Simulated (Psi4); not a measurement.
# B2PLYP/cc-pVDZ (density fitting for correlation) run of C3H6O (SMILES CC(C)=O)

What is the vertical ionisation energy of C3H6O at B2PLYP/cc-pVDZ (density fitting for correlation)? Input form: a Python script.

Program for the calculation: Psi4 1.11.

**Experimental background.**

The most precise data for acetone, $\mathrm{CH_3C(O)CH_3}$, are its rotational constants. For the ground vibrational state of the main isotopologue, $A = 10165.21778(28)$, $B = 8515.16307(25)$ and $C = 4910.19878(21)$ MHz, quoted from earlier work [2]. For $\mathrm{^{13}CH_3C(O)CH_3}$, millimetre and submillimetre absorption of an enriched gas sample gave $A = 10083.03346(8)$, $B = 8277.506507(96)$ and $C = 4811.468723(58)$ MHz, in a fit reaching 1100 GHz [2]. Both sets come from the ERHAM internal-rotation model in A-reduction, with standard errors in parentheses [2]. The substitution lowers $A$, $B$ and $C$ by 82.2, 237.7 and 98.7 MHz; a calculated geometry should reproduce these differences closely, with no change in its electronic energy surface.

Two torsionally excited states of the main isotopologue were fitted from room-temperature spectra; the constants are effective ones, and the authors advise caution with the excited-state model [1]. For $v_{12}=1$, $A = 10177.0066(33)$, $B = 8502.9735(21)$ and $C = 4910.3451(15)$ MHz [1]. For $v_{17}=1$, $A = 10191.123(98)$ and $B = 8480.859(81)$ MHz [1]. Relative to the ground state, $A$ rises by 11.8 and 25.9 MHz and $B$ falls by 12.2 and 34.3 MHz, so a single torsional quantum moves these constants by far more than the fitting errors.

The dipole moment is $2.93 \pm 0.03$ D along the $b$ inertial axis, an earlier result that two papers quote [1][2]. As this is the only nonzero component [2], it can be compared directly with a calculated total moment. The effective barrier to methyl internal rotation, derived in earlier work for the main isotopologue, is $249.232\ \mathrm{cm^{-1}}$ [2].

The vibrational data are coarser. Acetone vapour in humid air absorbs near 2970, 1735, 1435, 1365, 1217 and $1092\ \mathrm{cm^{-1}}$, an attribution that rests on a database [4]. A peak at $1738\ \mathrm{cm^{-1}}$, which emerged when 2-propanol was heated over alumina, was assigned to the C=O stretch of acetone [5]. It agrees with the 1735 band to $3\ \mathrm{cm^{-1}}$.

Acetone diluted 1:10 in porous $\mathrm{N_2}$ ice at 11 K, measured by FTIR transmission before irradiation, has its C=O stretch at $1710.9\ \mathrm{cm^{-1}}$ [3]. This is 24 to $27\ \mathrm{cm^{-1}}$ below the gas values, probably because of the surroundings, so the gas values are the better reference for a free molecule. Other bands of the ice include the $\mathrm{CC_2}$ symmetric and antisymmetric stretches at 791.8 and $1229.0\ \mathrm{cm^{-1}}$, $\mathrm{CH_3}$ rocking at 871.3, 897.9 and $1096.8\ \mathrm{cm^{-1}}$, and asymmetric $\mathrm{CH_3}$ stretches at 2970.2 and $3006.3\ \mathrm{cm^{-1}}$ [3]. Bands at 1366.2 and $1419.7\ \mathrm{cm^{-1}}$ are both assigned to symmetric $\mathrm{CH_3}$ deformation [3]; for the second this is unusual, since acetone bands above $1400\ \mathrm{cm^{-1}}$ normally belong to asymmetric deformations.

A static calculation yields equilibrium rotational constants, which differ from the ground-state ones by up to about 1 %, and harmonic wavenumbers, which lie above the observed fundamentals by roughly $30\ \mathrm{cm^{-1}}$ for C=O and by some 4 % for the C–H stretches.

Sources

[1] "Laboratory rotational spectroscopy of isotopic acetone, CH$_3^{13}$C(O)CH$_3$ and $^{13}$CH$_3$C(O)CH$_3$, and astronomical search in Sagittarius B2(N2)" (2019, arXiv:1907.08073)
[2] "LLWP -- A new Loomis-Wood Software at the Example of Acetone-13C1" (2022, arXiv:2207.13953)
[3] "Chemical reactions in the nitrogen-acetone ice induced by cosmic ray analogs: relevance for the Solar System" (2017, arXiv:1712.01829)
[4] "In situ IR spectroscopy data and effect of the operational parameters on the photocatalytic activity of N-doped TiO2" (2019, doi:10.1016/j.dib.2019.103917)
[5] "Na-Influenced Bulk and Surface Properties of the So-Called Iota(ι)-Alumina: Spectroscopy and Microscopy Studies" (2021, doi:10.3389/fchem.2021.633877)

This is context; the session makes no direct comparison.

## 1. The molecule

C3H6O: 10 atoms, total charge 0, spin state singlet. As SMILES, `CC(C)=O`. The shape is that of a PBE0-D4/def2-TZVP optimisation.

Bond lengths: C1–C2 1.506 Å, C2–C3 1.506 Å, C2–O4 1.206 Å, C1–H5 1.093 Å, C1–H6 1.094 Å, C1–H7 1.088 Å, C3–H8 1.094 Å, C3–H9 1.088 Å, C3–H10 1.093 Å. Some angles: C1–C2–C3 116.4°, C1–C2–O4 121.8°, C3–C2–O4 121.8°, C2–C1–H5 110.6°, C2–C1–H6 109.7°, C2–C1–H7 110.1°, C2–C3–H8 109.7°, C2–C3–H9 110.1°, C2–C3–H10 110.6°, H5–C1–H6 106.8°.

## 2. The energy at B2PLYP/cc-pVDZ (density fitting for correlation)

Contents of run.py:

```python
import psi4

psi4.set_memory('1600 MB')
psi4.set_num_threads(1)
psi4.set_output_file('psi4.out', False)

geom = psi4.geometry("""
0 1
C     -0.763500     0.843700    -0.605500
C      0.498000     0.046700    -0.400600
C      0.525100    -0.866200     0.797100
O      1.435000     0.134800    -1.154100
H     -1.637300     0.186500    -0.611300
H     -0.898500     1.540800     0.227000
H     -0.707800     1.399400    -1.539600
H     -0.233900    -1.646100     0.683600
H      1.506700    -1.325600     0.895800
H      0.276100    -0.314000     1.707400
symmetry c1
no_reorient
no_com
""")

options = {'puream': True, 'e_convergence': 1e-09, 'd_convergence': 1e-08, 'scf_type': 'pk', 'dft_radial_points': 99, 'dft_spherical_points': 590, 'num_frozen_docc': 4}
psi4.set_options(options)

e_tot, wfn = psi4.energy("b2plyp/cc-pVDZ", return_wfn=True)
print('E =', round(e_tot, 9))
```

On the command line:

```bash
python run.py
```

psi4.out:

```text
[...]
  Running in c1 symmetry.
[...]
  Nuclear repulsion =  119.918713603368218
[...]
  Multiplicity = 1
[...]
  Nalpha       = 16
  Nbeta        = 16
[...]
    Number of basis functions: 86
[...]
   @RKS iter   1:  -192.55737996574871   -4.95022e-01   7.44237e-03 DIIS/ADIIS
[...]
   @RKS iter  10:  -192.76108712823640   -1.24771e-11   6.29465e-09 DIIS
[...]
    Orbital Energies [Eh]
    ---------------------
    Doubly Occupied:
       1A    -19.720366     2A    -10.716663     3A    -10.629450
       4A    -10.629424     5A     -1.187203     6A     -0.885125
       7A     -0.818627     8A     -0.617698     9A     -0.537059
      10A     -0.528725    11A     -0.527756    12A     -0.467215
      13A     -0.464512    14A     -0.443913    15A     -0.405187
      16A     -0.313336
[...]
  @RKS Final Energy:  -192.76108712823640
   => Energetics <=
    Nuclear Repulsion Energy =            119.9187136033682179
    One-Electron Energy =                -498.2391681634878182
    Two-Electron Energy =                 198.5404192458994146
    DFT Exchange-Correlation Energy =     -12.9810518140161850
    Empirical Dispersion Energy =           0.0000000000000000
    VV10 Nonlocal Energy =                  0.0000000000000000
    Total Energy =                       -192.7610871282363973
[...]
 Multipole Moments:
 ------------------------------------------------------------------------------------
     Multipole            Electronic (a.u.)      Nuclear  (a.u.)        Total (a.u.)
 ------------------------------------------------------------------------------------
 L = 1.  Multiply by 2.5417464519 to convert [e a0] to [Debye]
 Dipole X            :        -22.3197889           21.4349745           -0.8848145
 Dipole Y            :         -2.0948335            2.0118024           -0.0830310
 Dipole Z            :         17.9533621          -17.2416722            0.7116899
 Magnitude           :                                                    1.1385488
[...]
```

Standard output:

```text
E = -192.958988467
```

Run time: 19 s. Hardware: 1 thread of Intel Xeon Platinum 8488C (Sapphire Rapids), shared host; peak memory 1 GiB.

## 3. The doublet cation at the same level

Contents of c3h6o.py:

```python
import psi4

psi4.set_memory(1600000000)
psi4.set_num_threads(1)
psi4.set_output_file('psi4.out', False)

m = psi4.geometry("""
1 2
C     -0.763500     0.843700    -0.605500
C      0.498000     0.046700    -0.400600
C      0.525100    -0.866200     0.797100
O      1.435000     0.134800    -1.154100
H     -1.637300     0.186500    -0.611300
H     -0.898500     1.540800     0.227000
H     -0.707800     1.399400    -1.539600
H     -0.233900    -1.646100     0.683600
H      1.506700    -1.325600     0.895800
H      0.276100    -0.314000     1.707400
symmetry c1
no_reorient
no_com
""")

psi4.set_options({
    'basis': 'cc-pVDZ',
    'reference': 'uks',
    'puream': True,
    'e_convergence': 1e-09,
    'd_convergence': 1e-08,
    'scf_type': 'pk',
    'dft_radial_points': 99,
    'dft_spherical_points': 590,
    'num_frozen_docc': 4,
    'maxiter': 200,
})

result = psi4.energy('b2plyp', molecule=m)
print('E =', round(result, 9))
for k, v in sorted(psi4.core.scalar_variables().items()):
    print(f'{k:45s} {v:18.10f}')
```

On the command line:

```bash
python c3h6o.py
```

psi4.out:

```text
[...]
  Running in c1 symmetry.
[...]
  Nuclear repulsion =  119.918713603368218
[...]
  Multiplicity = 2
[...]
  Nalpha       = 16
  Nbeta        = 15
[...]
    Number of basis functions: 86
[...]
   @UKS iter   1:  -192.31566388620621   -2.53306e-01   5.25384e-03 ADIIS/DIIS
[...]
   @UKS iter  15:  -192.42704458685074   -4.00746e-12   6.75429e-09 DIIS
[...]
   @S^2 Observed:                7.617562237E-01
[...]
    Orbital Energies [Eh]
    ---------------------
    Alpha Occupied:
       1A    -20.144468     2A    -11.025238     3A    -10.878549
       4A    -10.878523     5A     -1.585045     6A     -1.156035
       7A     -1.073349     8A     -0.929430     9A     -0.876524
      10A     -0.822875    11A     -0.817640    12A     -0.717187
      13A     -0.713108    14A     -0.695541    15A     -0.694590
      16A     -0.662215
    Alpha Virtual:
      17A     -0.233866    18A     -0.090703    19A     -0.030797
      20A     -0.027095    21A     -0.019645    22A      0.009363
      23A      0.010354    24A      0.023372    25A      0.092403
[...]
  @UKS Final Energy:  -192.42704458685074
   => Energetics <=
    Nuclear Repulsion Energy =            119.9187136033682179
    One-Electron Energy =                -489.1599301755240390
    Two-Electron Energy =                 189.6162285213216308
    DFT Exchange-Correlation Energy =     -12.8020565360165257
    Empirical Dispersion Energy =           0.0000000000000000
    VV10 Nonlocal Energy =                  0.0000000000000000
    Total Energy =                       -192.4270445868507409
[...]
 Multipole Moments:
 ------------------------------------------------------------------------------------
     Multipole            Electronic (a.u.)      Nuclear  (a.u.)        Total (a.u.)
 ------------------------------------------------------------------------------------
 L = 1.  Multiply by 2.5417464519 to convert [e a0] to [Debye]
 Dipole X            :        -21.3323679           21.4349745            0.1026065
 Dipole Y            :         -2.0020570            2.0118024            0.0097454
 Dipole Z            :         17.1592258          -17.2416722           -0.0824464
 Magnitude           :                                                    0.1319867
[...]
```

The script printed:

```text
E = -192.611428902
B2PLYP DOUBLE-HYBRID CORRECTION ENERGY             -0.1843843153
B2PLYP TOTAL ENERGY                              -192.6114289022
CURRENT ENERGY                                   -192.6114289022
CURRENT REFERENCE ENERGY                         -192.4270445869
DD SOLVATION ENERGY                                 0.0000000000
DFT FUNCTIONAL TOTAL ENERGY                      -192.4270445869
DFT TOTAL ENERGY                                 -192.6114289022
DFT VV10 ENERGY                                     0.0000000000
DFT XC ENERGY                                     -12.8020565360
DOUBLE-HYBRID CORRECTION ENERGY                    -0.1843843153
GRID ELECTRONS ALPHA                               15.9999999404
GRID ELECTRONS BETA                                14.9999999418
GRID ELECTRONS TOTAL                               30.9999998822
NUCLEAR REPULSION ENERGY                          119.9187136034
ONE-ELECTRON ENERGY                              -489.1599301755
PCM POLARIZATION ENERGY                             0.0000000000
PE ENERGY                                           0.0000000000
SCF ITERATION ENERGY                             -192.4270445869
SCF ITERATIONS                                     15.0000000000
SCF TOTAL ENERGY                                 -192.4270445869
TWO-ELECTRON ENERGY                               189.6162285213
XC GRID RADIAL POINTS                              99.0000000000
XC GRID SPHERICAL POINTS                          590.0000000000
XC GRID TOTAL POINTS                           549781.0000000000
```

Wall time 36 s (1 thread of Intel Xeon Platinum 8488C (Sapphire Rapids), shared host); peak memory 1 GiB.

## 4. What came out

At B2PLYP/cc-pVDZ (density fitting for correlation), 4 core orbitals frozen:

```
                                                                quantity          value
                                             singlet C3H6O: total energy  -192.95899 Eh
                        singlet C3H6O: HOMO energy (SCF part's orbitals)       -8.53 eV
                        singlet C3H6O: LUMO energy (SCF part's orbitals)        1.64 eV
                      singlet C3H6O: HOMO–LUMO gap (SCF part's orbitals)       10.17 eV
                                            doublet cation: total energy  -192.61143 Eh
doublet cation: HOMO energy (SCF part's orbitals) (highest over α and β)      -18.02 eV
 doublet cation: LUMO energy (SCF part's orbitals) (lowest over α and β)       -9.67 eV
                                                    doublet cation: ⟨S²⟩          0.762
                      vertical ionisation energy (to the doublet cation)       9.458 eV
```

**Reading.** Removing an electron at fixed nuclei costs 9.46 eV (913 kJ/mol). −ε(HOMO) before ionisation, 8.53 eV, is 0.93 eV below this ionisation energy.
